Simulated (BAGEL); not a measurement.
# C2H4O2 (methyl formate) at HF/6-311+G(d,p) (density fitting with qzvpp-jkfit)

What is the vertical electron affinity of C2H4O2 (methyl formate) at HF/6-311+G** (density fitting with qzvpp-jkfit)? 

The calculation is run with BAGEL 1.2.2.

**What is known from experiment.**

Raman jet spectroscopy of methyl methanoate diluted in helium and cooled in a supersonic expansion gives most of the fundamentals considered here [2]. The C=O stretch ν5 lies at 1755 cm⁻¹ [2]. In the CH₃ bending region, the symmetric bend ν6 is at 1465 cm⁻¹, the asymmetric bend ν7 at 1452 ± 4 cm⁻¹ and the umbrella mode ν8 at 1438 cm⁻¹ [2]. The in-plane C–H bend ν9 follows at 1370 cm⁻¹ and its out-of-plane counterpart ν13 at 1024 ± 4 cm⁻¹ [2]. The out-of-phase C–O/O–C stretch, mixed with in-plane CH₃ wagging, is at 1210 cm⁻¹ (ν10), the in-phase stretch at 928 cm⁻¹ (ν14), and the out-of-plane CH₃ wag, which may overlap ν11, at 1167 cm⁻¹ (ν12) [2]. Of the skeletal modes, ν15, which combines O=C–O and C–O–C bending with opposite signs, is at 769 cm⁻¹, and the C–O–C=O torsion ν16 at 332 ± 4 cm⁻¹ [2]. The C–O–C bend ν17 appears as an asymmetric double peak at 312 and 315 cm⁻¹ [2]. The values given with ± 4 cm⁻¹ are for bands without a sharp Q-branch and are mean positions of rotational maxima, not resolved band origins [2].

For the methyl torsion ν18, the jet spectrum gives 132 ± 4 cm⁻¹, again from rotational maxima, in agreement with an earlier infrared value of 130 cm⁻¹ quoted in the same work [2]. The very low barrier of this torsion in methyl esters, about 5 kJ mol⁻¹, leads the source to regard the mode as unsuitable for benchmarking harmonic calculations [2]. In an argon matrix at 11 K, formed by recondensing irradiated methanol ice, the C=O stretch is found at 1746.7 cm⁻¹ [1]. This is about 8 cm⁻¹ below the jet value, a difference that may reflect the argon environment. A harmonic calculation omits the anharmonicity that lowers the measured C=O fundamental, typically by roughly 30 cm⁻¹.

Sources

[1] "VIZSLA -- Versatile Ice Zigzag Sublimation Setup for Laboratory Astrochemistry" (2021, arXiv:2107.00445)
[2] "Quantifying Conformational Isomerism in Chain Molecules by Linear Raman Spectroscopy: The Case of Methyl Esters" (2021, doi:10.3390/molecules26154523)

This is context; the session makes no direct comparison.

**1. Starting point**

The species is C2H4O2 (8 atoms), meant as a singlet with charge 0. As SMILES, `COC=O`. The shape is that of a PBE0-D4/def2-TZVP optimisation. This is one conformer, not always the lowest.

Bond lengths: C1–O2 1.427 Å, O2–C3 1.330 Å, C3–O4 1.196 Å, C1–H5 1.091 Å, C1–H6 1.087 Å, C1–H7 1.091 Å, C3–H8 1.100 Å. Angles: C1–O2–C3 115.2°, O2–C3–O4 125.8°, O2–C1–H5 110.5°, O2–C1–H6 105.9°, O2–C1–H7 110.5°, O2–C3–H8 109.2°, O4–C3–H8 125.0°, H5–C1–H6 110.6°, H5–C1–H7 108.9°, H6–C1–H7 110.6°.

**2. A single-point energy at HF/6-311+G(d,p) (density fitting with qzvpp-jkfit)**

input.json reads:

```json
{ "bagel" : [

{
  "title" : "molecule",
  "basis" : "6-311+gss.json",
  "df_basis" : "qzvpp-jkfit",
  "angstrom" : true,
  "geometry" : [
    { "atom" : "C", "xyz" : [    0.012500,    1.014000,   -0.113700 ] },
    { "atom" : "O", "xyz" : [    0.065700,   -0.091700,    0.787600 ] },
    { "atom" : "C", "xyz" : [    0.016500,   -1.291800,    0.216700 ] },
    { "atom" : "O", "xyz" : [   -0.066200,   -1.504700,   -0.957200 ] },
    { "atom" : "H", "xyz" : [   -0.916500,    0.996100,   -0.684900 ] },
    { "atom" : "H", "xyz" : [    0.062500,    1.905400,    0.506600 ] },
    { "atom" : "H", "xyz" : [    0.853900,    0.981700,   -0.806900 ] },
    { "atom" : "H", "xyz" : [    0.064000,   -2.066100,    0.996100 ] }
  ]
},
{
  "title" : "hf"
},
{
  "title" : "print",
  "file" : "orbitals.molden",
  "orbitals" : true
}

]}
```

The basis set 6-311+G** is read from a file made from the Basis Set Exchange's data (not shown).

The run is started by

```sh
BAGEL_NUM_THREADS=1 BAGEL input.json > input.out
```

The program printed:

```text
* using 1 threads per process

  ===============================================================
  ===============================================================

  *** Geometry ***

  { "atom" : "C", "xyz" : [      0.023622,      1.916182,     -0.214862 ] },
  { "atom" : "O", "xyz" : [      0.124155,     -0.173288,      1.488348 ] },
  { "atom" : "C", "xyz" : [      0.031180,     -2.441148,      0.409504 ] },
  { "atom" : "O", "xyz" : [     -0.125100,     -2.843471,     -1.808846 ] },
  { "atom" : "H", "xyz" : [     -1.731934,      1.882356,     -1.294273 ] },
  { "atom" : "H", "xyz" : [      0.118108,      3.600684,      0.957335 ] },
  { "atom" : "H", "xyz" : [      1.613637,      1.855144,     -1.524820 ] },
  { "atom" : "H", "xyz" : [      0.120942,     -3.904363,      1.882356 ] },

  Number of auxiliary basis functions:      376

  Since a DF basis is specified, we compute 2- and 3-index integrals:
    o Being stored without compression. Storage requirement is 0.038 GB

  Number of basis functions:      112
  Number of electrons      :       32

    * METHOD: MOLECULE                             0.18

  *** RHF ***

  === Nuclear Repulsion ===
   122.9588651028

      * DIIS with orbital gradients will be used.

  === RHF iteration (6-311+gss.json) ===
      0       -227.54973189          0.02685793           0.05
      1       -227.74460676          0.01820956           0.05
      2       -227.85181129          0.00223821           0.05
      3       -227.85441749          0.00105413           0.05
      4       -227.85491473          0.00028996           0.05
      5       -227.85498126          0.00014013           0.05
      6       -227.85500213          0.00006229           0.05
      7       -227.85500845          0.00001604           0.05
      8       -227.85500863          0.00000791           0.05
      9       -227.85500866          0.00000263           0.05
     10       -227.85500866          0.00000106           0.05
     11       -227.85500866          0.00000038           0.05
     12       -227.85500866          0.00000014           0.05
     13       -227.85500866          0.00000005           0.05
     14       -227.85500866          0.00000002           0.05
     15       -227.85500866          0.00000001           0.05
     16       -227.85500866          0.00000000           0.05
    * SCF iteration converged.

    * Permanent dipole moment:
           (   -0.042873,    -0.564711,    -0.555173) a.u.

    * METHOD: HF                                   0.92

    * METHOD: PRINT                                0.03

  ===============================================================
```

Wall time 1.3 s (1 thread of Arm Neoverse V1, shared host); peak memory 0.12 GiB.

**3. The doublet anion, same level**

input.json, as its differences from that of step 2:

```diff
@@ -18,10 +18,4 @@
 },
-{
-  "title" : "hf"
-},
-{
-  "title" : "print",
-  "file" : "orbitals.molden",
-  "orbitals" : true
-}
+{ "title" : "uhf", "charge" : -1, "nopen" : 1 },
+{ "title" : "print", "file" : "orbitals.molden", "orbitals" : true }
```

The basis set 6-311+G** is read from a file made from the Basis Set Exchange's data (not shown).

The run is started by

```sh
BAGEL_NUM_THREADS=1 BAGEL input.json > input.out
```

The program printed:

```text
* using 1 threads per process

  ===============================================================
  ===============================================================

  *** Geometry ***

  { "atom" : "C", "xyz" : [      0.023622,      1.916182,     -0.214862 ] },
  { "atom" : "O", "xyz" : [      0.124155,     -0.173288,      1.488348 ] },
  { "atom" : "C", "xyz" : [      0.031180,     -2.441148,      0.409504 ] },
  { "atom" : "O", "xyz" : [     -0.125100,     -2.843471,     -1.808846 ] },
  { "atom" : "H", "xyz" : [     -1.731934,      1.882356,     -1.294273 ] },
  { "atom" : "H", "xyz" : [      0.118108,      3.600684,      0.957335 ] },
  { "atom" : "H", "xyz" : [      1.613637,      1.855144,     -1.524820 ] },
  { "atom" : "H", "xyz" : [      0.120942,     -3.904363,      1.882356 ] },

  Number of auxiliary basis functions:      376

  Since a DF basis is specified, we compute 2- and 3-index integrals:
    o Being stored without compression. Storage requirement is 0.038 GB

  Number of basis functions:      112
  Number of electrons      :       32

    * METHOD: MOLECULE                             0.18

  *** Open-shell HF ***

  === Nuclear Repulsion ===
   122.9588651028

      * DIIS with orbital gradients will be used.

  === UHF iteration (6-311+gss.json) ===
      0       -227.29849226          0.05999276           0.10
      1       -227.35925530          0.06360493           0.10
      2       -227.44222458          0.05222522           0.10
      3       -227.75704588          0.01323836           0.10
      4       -227.77830013          0.00565950           0.10
      5       -227.78495142          0.00116933           0.11
      6       -227.78599731          0.00050669           0.11
      7       -227.78637799          0.00029533           0.10
      8       -227.78671641          0.00015249           0.10
      9       -227.78692864          0.00012534           0.10
     10       -227.78721736          0.00008902           0.10
     11       -227.78738127          0.00006915           0.10
     12       -227.78741670          0.00004285           0.11
     13       -227.78744703          0.00003371           0.10
     14       -227.78746023          0.00001675           0.10
     15       -227.78746369          0.00000932           0.11
     16       -227.78746371          0.00000433           0.10
     17       -227.78746413          0.00000198           0.11
     18       -227.78746449          0.00000085           0.11
     19       -227.78746467          0.00000054           0.11
     20       -227.78746487          0.00000031           0.11
     21       -227.78746501          0.00000019           0.11
     22       -227.78746508          0.00000013           0.11
     23       -227.78746515          0.00000008           0.11
     24       -227.78746518          0.00000004           0.10
     25       -227.78746519          0.00000003           0.10
     26       -227.78746520          0.00000002           0.10
     27       -227.78746520          0.00000002           0.10
     28       -227.78746521          0.00000001           0.10
     29       -227.78746521          0.00000001           0.10
    * SCF iteration converged.

    * S^2 (UHF) is 0.7504

    * Permanent dipole moment:
           (   -0.012001,     3.536752,    -0.590610) a.u.

    * METHOD: UHF                                  3.25

    * METHOD: PRINT                                0.03

  ===============================================================
```

Wall time 3.6 s (1 thread of Arm Neoverse V1, shared host); peak memory 0.12 GiB.

**4. Results**

Level: HF/6-311+G** (density fitting with qzvpp-jkfit).

| quantity | value |
| --- | --- |
| singlet C2H4O2: total energy | -227.85501 Eh |
| singlet C2H4O2: dipole moment | 2.02 D |
| singlet C2H4O2: HOMO energy | -12.73 eV |
| singlet C2H4O2: LUMO energy | 1.88 eV |
| singlet C2H4O2: HOMO–LUMO gap | 14.61 eV |
| doublet anion: total energy | -227.78747 Eh |
| doublet anion: ⟨S²⟩ | 0.750 |
| vertical electron affinity (to the doublet anion) | -1.838 eV |

**Reading.** The anion lies 1.84 eV (177 kJ/mol) above the neutral: the electron isn't bound at this level, and such a value depends on the basis. Hartree–Fock misses the correlation that binds many anions.
